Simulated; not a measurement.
### Question
Rh (fcc (Cu type), Fm-3m) is relaxed with LDA (plane waves, PAW). What lattice parameters of the conventional cell result?

### Answer
a = 3.754 Å.

Measured, for comparison: a (Å) 3.794 [static lattice; 0 K; as given in Daniel Mejia-Rodriguez, S. B. Trickey, Physical review. B. (2018), arXiv:1807.09216] against 3.754. The calculation is for a static lattice.

The LDA relaxation kept the symmetry of its start. No spin polarisation was allowed.

Potentials: the later of the program's two PAW sets.
